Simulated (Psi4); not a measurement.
# C2H4O (oxirane): r2SCAN/def2-SVPD

Aim: the vertical ionisation energy of C2H4O (oxirane) at r2SCAN/def2-SVPD, from 2 runs. 

The calculation is run with Psi4 1.11.

**Measured values to compare with.**

NIST CCCBDB quotes, for the gas: dipole moment 1.89 D.

The runs below are set against these values where they give the same quantity.

**1. The structure to begin with**

C2H4O: 7 atoms, total charge 0, spin state singlet. As SMILES, `C1CO1`. The shape is that of a PBE0-D4/def2-TZVP optimisation.

Bond lengths: C1–C2 1.458 Å, C1–O3 1.416 Å, C2–O3 1.416 Å, C1–H4 1.087 Å, C1–H5 1.087 Å, C2–H6 1.087 Å, C2–H7 1.087 Å. Some angles: C1–C2–O3 59.0°, C2–C1–O3 59.0°, C1–O3–C2 62.0°, C1–C2–H6 119.5°, C1–C2–H7 119.5°, O3–C2–H6 115.3°, O3–C2–H7 115.3°, C2–C1–H4 119.5°, C2–C1–H5 119.5°, O3–C1–H4 115.3°.

**2. A single-point energy at r2SCAN/def2-SVPD**

File calc.in:

```
memory 1.6 GB

molecule {
  C     -1.14233944    -0.51570626    -0.57390982
  C      1.22832198     0.31029303     0.56124866
  O     -0.64231791     2.07983257    -0.16308336
  H     -1.17011842    -1.10492287    -2.54149267
  H     -2.60479849    -1.32866644     0.61775147
  H      1.50611172     0.10355699     2.58609020
  H      2.94079180     0.32730056    -0.57315393
  units au
  symmetry c1
  no_reorient
  no_com
}

set globals {
  basis                def2-SVPD
  reference            rks
  puream               true
  e_convergence        1e-09
  d_convergence        1e-08
  scf_type             pk
  dft_radial_points    99
  dft_spherical_points 590
}

result, w = energy('r2scan', return_wfn=True)
```

Started as:

```sh
psi4 -n 1 calc.in calc.out
```

calc.out:

```text
[...]
  Running in c1 symmetry.
[...]
  Nuclear repulsion =   75.707398170660454
[...]
  Multiplicity = 1
[...]
  Nalpha       = 12
  Nbeta        = 12
[...]
    Number of basis functions: 95
[...]
   @RKS iter   1:  -153.39875868354309   -6.85997e-02   6.41973e-03 DIIS/ADIIS
[...]
   @RKS iter  10:  -153.59330411736079   -5.03064e-12   9.39029e-09 DIIS
[...]
    Orbital Energies [Eh]
    ---------------------
    Doubly Occupied:
       1A    -18.985588     2A    -10.105414     3A    -10.105191
       4A     -1.044888     5A     -0.637090     6A     -0.600025
       7A     -0.485455     8A     -0.458515     9A     -0.377156
      10A     -0.355483    11A     -0.293693    12A     -0.244635
[...]
  @RKS Final Energy:  -153.59330411736079
   => Energetics <=
    Nuclear Repulsion Energy =             75.7073981706604542
    One-Electron Energy =                -357.6700486796813721
    Two-Electron Energy =                 149.1680087238546264
    DFT Exchange-Correlation Energy =     -20.7986623321944748
    Empirical Dispersion Energy =           0.0000000000000000
    VV10 Nonlocal Energy =                  0.0000000000000000
    Total Energy =                       -153.5933041173607876
[...]
 Multipole Moments:
 ------------------------------------------------------------------------------------
     Multipole            Electronic (a.u.)      Nuclear  (a.u.)        Total (a.u.)
 ------------------------------------------------------------------------------------
 L = 1.  Multiply by 2.5417464519 to convert [e a0] to [Debye]
 Dipole X            :          4.1682128           -3.9506614            0.2175513
 Dipole Y            :        -14.0963307           13.4034494           -0.6928812
 Dipole Z            :          1.3411869           -1.2914388            0.0497481
 Magnitude           :                                                    0.7279340
[...]
```

It took 25 s on 1 thread of Intel Xeon 6975P-C (Granite Rapids), shared host; peak memory 0.82 GiB.

**3. The doublet cation at the same level**

File c2h4o.py:

```python
import psi4

psi4.set_memory('1600 MB')
psi4.set_num_threads(1)
psi4.core.set_output_file('psi4.out', False)

geom = psi4.geometry("""
1 2
C     -0.604500    -0.272900    -0.303700
C      0.650000     0.164200     0.297000
O     -0.339900     1.100600    -0.086300
H     -0.619200    -0.584700    -1.344900
H     -1.378400    -0.703100     0.326900
H      0.797000     0.054800     1.368500
H      1.556200     0.173200    -0.303300
symmetry c1
""")

options = {'reference': 'uks', 'puream': True, 'e_convergence': 1e-09, 'd_convergence': 1e-08, 'scf_type': 'pk', 'dft_radial_points': 99, 'dft_spherical_points': 590, 'maxiter': 100}
psi4.set_options(options)

energy_value, wavefunction = psi4.energy('r2scan/def2-SVPD', molecule=geom, return_wfn=True)
psi4.oeprop(wavefunction, 'MULLIKEN_CHARGES', 'WIBERG_LOWDIN_INDICES', 'QUADRUPOLE')
print('E =', round(energy_value, 9))
```

Started as:

```sh
python c2h4o.py
```

psi4.out:

```text
[...]
  Running in c1 symmetry.
[...]
  Nuclear repulsion =   75.707398097894185
[...]
  Multiplicity = 2
[...]
  Nalpha       = 12
  Nbeta        = 11
[...]
    Number of basis functions: 95
[...]
   @UKS iter   1:  -153.10759492400558    2.22564e-01   4.83265e-03 ADIIS/DIIS
[...]
   @UKS iter  12:  -153.20695451185262   -1.24203e-11   8.40330e-09 DIIS
[...]
   @S^2 Observed:                7.551837927E-01
[...]
  @UKS Final Energy:  -153.20695451185262
   => Energetics <=
    Nuclear Repulsion Energy =             75.7073980978941847
    One-Electron Energy =                -350.0244117949721954
    Two-Electron Energy =                 141.5625434250900980
    DFT Exchange-Correlation Energy =     -20.4524842398647415
    Empirical Dispersion Energy =           0.0000000000000000
    VV10 Nonlocal Energy =                  0.0000000000000000
    Total Energy =                       -153.2069545118526150
  UHF NO Occupations:
  HONO-2 :   10  A 1.9992687
  HONO-1 :   11  A 1.9990793
[...]
 Multipole Moments:
 ------------------------------------------------------------------------------------
     Multipole            Electronic (a.u.)      Nuclear  (a.u.)        Total (a.u.)
 ------------------------------------------------------------------------------------
 L = 1.  Multiply by 2.5417464519 to convert [e a0] to [Debye]
 Dipole X            :         -0.4945214            0.7182576            0.2237363
 Dipole Y            :          1.5748976           -2.2872290           -0.7123314
 Dipole Z            :         -0.1131138            0.1643550            0.0512412
 Magnitude           :                                                    0.7483980
 L = 2.  Multiply by 1.3450342976 to convert [e a0^2] to [Debye ang]
 Quadrupole XX       :        -46.9720707           38.6248190           -8.3472517
 Quadrupole XY       :         -2.2197314            3.1443915            0.9246601
[...]
  Mulliken Charges: (a.u.)
   Center  Symbol    Alpha    Beta     Spin     Total
       1     C     2.68842  2.73674 -0.04832  0.57484
       2     C     2.68851  2.73684 -0.04833  0.57465
       3     O     4.55084  3.71115  0.83968 -0.26199
       4     H     0.51814  0.45393  0.06421  0.02793
       5     H     0.51802  0.45379  0.06424  0.02819
       6     H     0.51804  0.45377  0.06427  0.02819
       7     H     0.51803  0.45378  0.06425  0.02819
   Total alpha = 12.00000, Total beta = 11.00000, Total charge =  1.00000
  Wiberg Bond Indices using Orthogonal Lowdin Orbitals:
[...]
```

Standard output:

```text
E = -153.206954512
```

It took 42 s on 1 thread of Intel Xeon 6975P-C (Granite Rapids), shared host; peak memory 0.82 GiB.

**4. Results**

At r2SCAN/def2-SVPD:

| quantity | value |
| --- | --- |
| singlet C2H4O: total energy | -153.59330 Eh |
| singlet C2H4O: dipole moment | 1.85 D |
| singlet C2H4O: HOMO energy | -6.66 eV |
| singlet C2H4O: LUMO energy | 1.23 eV |
| singlet C2H4O: HOMO–LUMO gap | 7.89 eV |
| doublet cation: total energy | -153.20695 Eh |
| doublet cation: HOMO energy (highest over α and β) | -16.11 eV |
| doublet cation: LUMO energy (lowest over α and β) | -14.16 eV |
| doublet cation: ⟨S²⟩ | 0.755 |
| vertical ionisation energy (to the doublet cation) | 10.513 eV |

In words: The vertical ionisation energy comes to 10.51 eV (1014 kJ/mol). The negative HOMO energy of the first species, 6.66 eV, lies 3.86 eV below that difference. At r2SCAN/def2-SVPD: The measured dipole moment is 1.89 D (NIST CCCBDB); the computed value is 0.04 D (2.1 %) too low. Mulliken charges (doublet cation) run from -0.26 on O3 to +0.57 on C1; in a basis this large or diffuse they mean little.
